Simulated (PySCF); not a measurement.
# F2: core binding energies at several levels of theory, part 2 of 2

PySCF 2.14.0. Atoms count from 0. Earlier steps stand in the parts before.

## 10. X-ray photoelectron lines: CAM-B3LYP, X2C

Job settings and geometry (Å):

```
{"job": {"kind": "xps", "xc": "CAM-B3LYP"}, "charge": 0, "multiplicity": 1}
F      0.696863    -0.028974     0.001658
F     -0.679373     0.000164    -0.013788
```

Level: delta-SCF UKS CAM-B3LYP, pcX-2 on the ionised atom, pcseg-1 elsewhere, spin-free X2C.

What it wrote:

```text
ground state, core basis on atom 0 (F), 59 functions
  cycle   1  E = -199.64907703  |g| = 3.08e-01
  cycle   2  E = -199.65932008  |g| = 1.64e-01
  cycle   3  E = -199.66195678  |g| = 6.52e-02
  cycle   4  E = -199.66253419  |g| = 2.15e-02
  cycle   5  E = -199.66259605  |g| = 4.45e-03
  cycle   6  E = -199.66259768  |g| = 2.83e-04
  E(ground) = -199.66240525 Eh
hole in F 1s of atom 0
  cycle   1  E = -173.20171876  |g| = 2.57e+00
  cycle   2  E = -173.14551958  |g| = 2.13e+00
  cycle   3  E = -173.99687513  |g| = 5.04e-01
  cycle   4  E = -174.05475435  |g| = 2.02e-01
  cycle   5  E = -174.06771084  |g| = 1.38e-02
  cycle   6  E = -174.06785789  |g| = 5.58e-03
  cycle   7  E = -174.06792405  |g| = 3.29e-03
  cycle   8  E = -174.06796237  |g| = 1.04e-03
  cycle   9  E = -174.06796479  |g| = 2.46e-04
  E(ion) = -174.06785816 Eh   <S^2> = 0.7687   hole on atom = 1.000   binding energy = 696.463 eV
```

Run time: 1.1 s. Hardware: 1 thread of Intel Xeon Platinum 8375C at 2.90GHz, shared host; peak memory 0.25 GiB.

Binding energies by hole, beside the orbital energy of the ground state; the difference holds orbital relaxation and, for a density functional, its self-interaction error:

```tsv
hole	stands for	environment	ΔSCF (eV)	−ε (eV)	⟨S²⟩	measured (eV)
F1s on F0	F0, F1	fluorine bonded to F	696.46	677.2	0.769	696.69
```

Measured: gas; Zheng, Zhang, Jin, Southworth, Cheng, Phys. Chem. Chem. Phys. 2022, 24, 13587.

Each hole run stands for the others of its class of like atoms.

## 11. Core-electron binding energies: SCAN, X2C

Job settings and geometry (Å):

```
{"job": {"kind": "xps", "basis": "pcX-1"}, "charge": 0, "multiplicity": 1}
F      0.696863    -0.028974     0.001658
F     -0.679373     0.000164    -0.013788
```

With the program's defaults for keys left out, this is: delta-SCF UKS SCAN, pcX-1 on the ionised atom, pcseg-1 elsewhere, spin-free X2C.

What it wrote:

```text
ground state, core basis on atom 0 (F), 38 functions
  cycle   1  E = -199.58057798  |g| = 2.46e-01
  cycle   2  E = -199.57670185  |g| = 2.78e-01
  cycle   3  E = -199.58209223  |g| = 1.94e-01
  cycle   4  E = -199.58801814  |g| = 7.60e-03
  cycle   5  E = -199.58802826  |g| = 1.78e-03
  cycle   6  E = -199.58802866  |g| = 3.50e-04
  E(ground) = -199.58227280 Eh
hole in F 1s of atom 0
  cycle   1  E = -173.14158857  |g| = 2.54e+00
  cycle   2  E = -172.77318516  |g| = 2.28e+00
  cycle   3  E = -173.68621021  |g| = 9.60e-01
  cycle   4  E = -173.92331273  |g| = 3.96e-01
  cycle   5  E = -173.97930352  |g| = 3.85e-02
  cycle   6  E = -173.97978299  |g| = 1.02e-02
  cycle   7  E = -173.97988850  |g| = 4.81e-03
  cycle   8  E = -173.97999417  |g| = 5.89e-03
  cycle   9  E = -173.97979342  |g| = 2.76e-03
  cycle  10  E = -173.97976861  |g| = 1.35e-03
  cycle  11  E = -173.97977519  |g| = 1.41e-03
  cycle  12  E = -173.97977880  |g| = 1.59e-03
  cycle  13  E = -173.97976515  |g| = 3.44e-04
  E(ion) = -173.98016117 Eh   <S^2> = 0.7702   hole on atom = 1.000   binding energy = 696.669 eV
```

Run time: 0.69 s. Hardware: 1 thread of Intel Xeon Platinum 8375C at 2.90GHz, shared host; peak memory 0.25 GiB.

The holes in one table. −ε is the ground-state orbital energy:

```tsv
hole	stands for	environment	ΔSCF (eV)	−ε (eV)	⟨S²⟩	measured (eV)
F1s on F0	F0, F1	fluorine bonded to F	696.67	669.1	0.770	696.69
```

Measured: gas; Zheng, Zhang, Jin, Southworth, Cheng, Phys. Chem. Chem. Phys. 2022, 24, 13587.

Each hole run stands for the others of its class of like atoms.

## 12. Core-electron binding energies: SCAN, X2C

Job settings and geometry (Å):

```
{"job": {"kind": "xps", "basis": "cc-pCVTZ"}, "charge": 0, "multiplicity": 1}
F      0.696863    -0.028974     0.001658
F     -0.679373     0.000164    -0.013788
```

With the program's defaults for keys left out, this is: delta-SCF UKS SCAN, cc-pCVTZ on the ionised atom, pcseg-1 elsewhere, spin-free X2C.

What it wrote:

```text
ground state, core basis on atom 0 (F), 57 functions
  cycle   1  E = -199.64202641  |g| = 2.56e-01
  cycle   2  E = -199.63791772  |g| = 2.83e-01
  cycle   3  E = -199.64280016  |g| = 2.06e-01
  cycle   4  E = -199.64943899  |g| = 1.42e-02
  cycle   5  E = -199.64946645  |g| = 2.40e-03
  cycle   6  E = -199.64946822  |g| = 6.09e-04
  cycle   7  E = -199.64946760  |g| = 1.58e-04
  E(ground) = -199.64445334 Eh
hole in F 1s of atom 0
  cycle   1  E = -173.19358454  |g| = 2.55e+00
  cycle   2  E = -172.82129800  |g| = 2.30e+00
  cycle   3  E = -173.75648449  |g| = 9.50e-01
  cycle   4  E = -173.98335386  |g| = 4.10e-01
  cycle   5  E = -174.04304752  |g| = 4.06e-02
  cycle   6  E = -174.04356356  |g| = 1.00e-02
  cycle   7  E = -174.04366047  |g| = 4.89e-03
  cycle   8  E = -174.04376581  |g| = 5.79e-03
  cycle   9  E = -174.04359208  |g| = 3.18e-03
  cycle  10  E = -174.04354834  |g| = 1.26e-03
  cycle  11  E = -174.04355245  |g| = 9.50e-04
  cycle  12  E = -174.04355813  |g| = 1.27e-03
  cycle  13  E = -174.04354958  |g| = 5.70e-04
  cycle  14  E = -174.04354835  |g| = 8.06e-05
  E(ion) = -174.04445047 Eh   <S^2> = 0.7705   hole on atom = 1.000   binding energy = 696.612 eV
```

Run time: 0.7 s. Hardware: 1 thread of Intel Xeon Platinum 8375C at 2.90GHz, shared host; peak memory 0.25 GiB.

Binding energies by hole, beside the orbital energy of the ground state; the difference holds orbital relaxation and, for a density functional, its self-interaction error:

```tsv
hole	stands for	environment	ΔSCF (eV)	−ε (eV)	⟨S²⟩	measured (eV)
F1s on F0	F0, F1	fluorine bonded to F	696.61	669.4	0.771	696.69
```

Measured: gas; Zheng, Zhang, Jin, Southworth, Cheng, Phys. Chem. Chem. Phys. 2022, 24, 13587.

Each hole run stands for the others of its class of like atoms.

## 13. X-ray photoelectron lines: SCAN, X2C

Job settings and geometry (Å):

```
{"job": {"kind": "xps", "basis": "def2-TZVP"}, "charge": 0, "multiplicity": 1}
F      0.696863    -0.028974     0.001658
F     -0.679373     0.000164    -0.013788
```

Method: delta-SCF UKS SCAN, def2-TZVP on the ionised atom, pcseg-1 elsewhere, spin-free X2C.

What it wrote:

```text
ground state, core basis on atom 0 (F), 45 functions
  cycle   1  E = -199.64678683  |g| = 2.35e-01
  cycle   2  E = -199.64342308  |g| = 2.65e-01
  cycle   3  E = -199.64807930  |g| = 1.91e-01
  cycle   4  E = -199.65385661  |g| = 1.10e-02
  cycle   5  E = -199.65387426  |g| = 2.67e-03
  cycle   6  E = -199.65387581  |g| = 4.45e-04
  E(ground) = -199.64843827 Eh
hole in F 1s of atom 0
  cycle   1  E = -173.19301737  |g| = 2.43e+00
  cycle   2  E = -172.85846939  |g| = 2.04e+00
  cycle   3  E = -173.64055681  |g| = 1.08e+00
  cycle   4  E = -173.98544119  |g| = 3.28e-01
  cycle   5  E = -174.02316068  |g| = 4.58e-02
  cycle   6  E = -174.02380966  |g| = 7.39e-03
  cycle   7  E = -174.02388218  |g| = 4.58e-03
  cycle   8  E = -174.02397093  |g| = 5.23e-03
  cycle   9  E = -174.02383791  |g| = 3.01e-03
  cycle  10  E = -174.02379735  |g| = 1.23e-03
  cycle  11  E = -174.02380071  |g| = 9.58e-04
  cycle  12  E = -174.02380450  |g| = 1.21e-03
  cycle  13  E = -174.02379701  |g| = 3.93e-04
  E(ion) = -174.02471612 Eh   <S^2> = 0.7685   hole on atom = 1.000   binding energy = 697.257 eV
```

Wall time 0.63 s (1 thread of Intel Xeon Platinum 8375C at 2.90GHz, shared host); peak memory 0.25 GiB.

The holes in one table. −ε is the ground-state orbital energy:

```tsv
hole	stands for	environment	ΔSCF (eV)	−ε (eV)	⟨S²⟩	measured (eV)
F1s on F0	F0, F1	fluorine bonded to F	697.26	669.7	0.768	696.69
```

Measured: gas; Zheng, Zhang, Jin, Southworth, Cheng, Phys. Chem. Chem. Phys. 2022, 24, 13587.

Each hole run stands for the others of its class of like atoms.

## 14. Core-electron binding energies: SCAN, X2C

Job settings and geometry (Å):

```
{"job": {"kind": "xps", "basis": "unc-def2-TZVP"}, "charge": 0, "multiplicity": 1}
F      0.696863    -0.028974     0.001658
F     -0.679373     0.000164    -0.013788
```

Method: delta-SCF UKS SCAN, unc-def2-TZVP on the ionised atom, pcseg-1 elsewhere, spin-free X2C.

What it wrote:

```text
ground state, core basis on atom 0 (F), 60 functions
  cycle   1  E = -199.65380528  |g| = 2.57e-01
  cycle   2  E = -199.64820420  |g| = 3.02e-01
  cycle   3  E = -199.65472637  |g| = 2.06e-01
  cycle   4  E = -199.66133807  |g| = 1.47e-02
  cycle   5  E = -199.66136810  |g| = 2.29e-03
  cycle   6  E = -199.66137020  |g| = 6.78e-04
  cycle   7  E = -199.66137017  |g| = 1.78e-04
  E(ground) = -199.65590000 Eh
hole in F 1s of atom 0
  cycle   1  E = -173.19950141  |g| = 2.55e+00
  cycle   2  E = -172.83223531  |g| = 2.32e+00
  cycle   3  E = -173.78301811  |g| = 9.34e-01
  cycle   4  E = -173.99617038  |g| = 4.14e-01
  cycle   5  E = -174.05700230  |g| = 4.09e-02
  cycle   6  E = -174.05753629  |g| = 1.05e-02
  cycle   7  E = -174.05764152  |g| = 5.15e-03
  cycle   8  E = -174.05775475  |g| = 6.04e-03
  cycle   9  E = -174.05756230  |g| = 3.27e-03
  cycle  10  E = -174.05751982  |g| = 1.32e-03
  cycle  11  E = -174.05752355  |g| = 9.90e-04
  cycle  12  E = -174.05752991  |g| = 1.34e-03
  cycle  13  E = -174.05752141  |g| = 6.11e-04
  cycle  14  E = -174.05751984  |g| = 8.94e-05
  E(ion) = -174.05861356 Eh   <S^2> = 0.7709   hole on atom = 1.000   binding energy = 696.538 eV
```

Wall time 0.74 s (1 thread of Intel Xeon Platinum 8375C at 2.90GHz, shared host); peak memory 0.25 GiB.

The holes in one table. −ε is the ground-state orbital energy:

```tsv
hole	stands for	environment	ΔSCF (eV)	−ε (eV)	⟨S²⟩	measured (eV)
F1s on F0	F0, F1	fluorine bonded to F	696.54	669.7	0.771	696.69
```

Measured: gas; Zheng, Zhang, Jin, Southworth, Cheng, Phys. Chem. Chem. Phys. 2022, 24, 13587.

Each hole run stands for the others of its class of like atoms.

## 15. Core holes by ΔSCF: SCAN, non-relativistic

Job settings and geometry (Å):

```
{"job": {"kind": "xps", "x2c": false}, "charge": 0, "multiplicity": 1}
F      0.696863    -0.028974     0.001658
F     -0.679373     0.000164    -0.013788
```

Method: delta-SCF UKS SCAN, pcX-2 on the ionised atom, pcseg-1 elsewhere, non-relativistic.

What it wrote:

```text
ground state, core basis on atom 0 (F), 59 functions
  cycle   1  E = -199.48071357  |g| = 2.57e-01
  cycle   2  E = -199.47735645  |g| = 2.72e-01
  cycle   3  E = -199.48109169  |g| = 2.11e-01
  cycle   4  E = -199.48800932  |g| = 1.67e-02
  cycle   5  E = -199.48804726  |g| = 3.37e-03
  cycle   6  E = -199.48804966  |g| = 4.80e-04
  E(ground) = -199.48279809 Eh
hole in F 1s of atom 0
  cycle   1  E = -173.05348249  |g| = 2.55e+00
  cycle   2  E = -172.68293613  |g| = 2.32e+00
  cycle   3  E = -173.63972666  |g| = 9.27e-01
  cycle   4  E = -173.84851271  |g| = 4.14e-01
  cycle   5  E = -173.90934005  |g| = 4.05e-02
  cycle   6  E = -173.90986885  |g| = 1.04e-02
  cycle   7  E = -173.90996950  |g| = 5.03e-03
  cycle   8  E = -173.91007722  |g| = 5.93e-03
  cycle   9  E = -173.90988924  |g| = 3.09e-03
  cycle  10  E = -173.90985210  |g| = 1.22e-03
  cycle  11  E = -173.90985395  |g| = 8.49e-04
  cycle  12  E = -173.90985930  |g| = 1.13e-03
  cycle  13  E = -173.90985334  |g| = 6.16e-04
  cycle  14  E = -173.90985164  |g| = 8.68e-05
  E(ion) = -173.91090244 Eh   <S^2> = 0.7706   hole on atom = 1.000   binding energy = 695.847 eV
```

Wall time 0.9 s (1 thread of Intel Xeon Platinum 8375C at 2.90GHz, shared host); peak memory 0.25 GiB.

Binding energies by hole, beside the orbital energy of the ground state; the difference holds orbital relaxation and, for a density functional, its self-interaction error:

```tsv
hole	stands for	environment	ΔSCF (eV)	−ε (eV)	⟨S²⟩	measured (eV)
F1s on F0	F0, F1	fluorine bonded to F	695.85	669.0	0.771	696.69
```

Measured: gas; Zheng, Zhang, Jin, Southworth, Cheng, Phys. Chem. Chem. Phys. 2022, 24, 13587.

Each hole run stands for the others of its class of like atoms.

## 16. What came out

What follows sums up all 2 parts.

| quantity | value |
| --- | --- |
| point group | Dinfh |
| rotational constants (main isotopes) | 28.07, 28.07 GHz |
| F1s binding energies, SCAN/pcX-2 | F0 696.49 eV |
| F1s binding energies, r2SCAN/pcX-2 | F0 696.49 eV |
| F1s binding energies, B3LYP/pcX-2 | F0 696.31 eV |
| F1s binding energies, PBE0/pcX-2 | F0 695.68 eV |
| F1s binding energies, PBE/pcX-2 | F0 695.43 eV |
| F1s binding energies, TPSS/pcX-2 | F0 696.42 eV |
| F1s binding energies, HF/pcX-2 | F0 695.32 eV |
| F1s binding energies, CAM-B3LYP/pcX-2 | F0 696.46 eV |
| F1s binding energies, SCAN/pcX-1 | F0 696.67 eV |
| F1s binding energies, SCAN/cc-pCVTZ | F0 696.61 eV |
| F1s binding energies, SCAN/def2-TZVP | F0 697.26 eV |
| F1s binding energies, SCAN/unc-def2-TZVP | F0 696.54 eV |
| F1s binding energies, SCAN/pcX-2, non-relativistic | F0 695.85 eV |

What this shows: Single values in the summary come from the first run of each kind that ended normally (SCAN/pcX-2), which need not be the best level. At SCAN/pcX-2 the measured binding energy compared here is missed by -0.20 eV. At B3LYP/pcX-2 the measured binding energy compared here is missed by -0.38 eV. At PBE0/pcX-2 the measured binding energy compared here is missed by -1.01 eV. At PBE/pcX-2 the measured binding energy compared here is missed by -1.26 eV. At HF/pcX-2 the measured binding energy compared here is missed by -1.37 eV. At CAM-B3LYP/pcX-2 the measured binding energy compared here is missed by -0.23 eV. At SCAN/pcX-1 the measured binding energy compared here is missed by -0.02 eV. At SCAN/cc-pCVTZ the measured binding energy compared here is missed by -0.08 eV. At SCAN/def2-TZVP the measured binding energy compared here is missed by +0.57 eV. At SCAN/unc-def2-TZVP the measured binding energy compared here is missed by -0.15 eV.
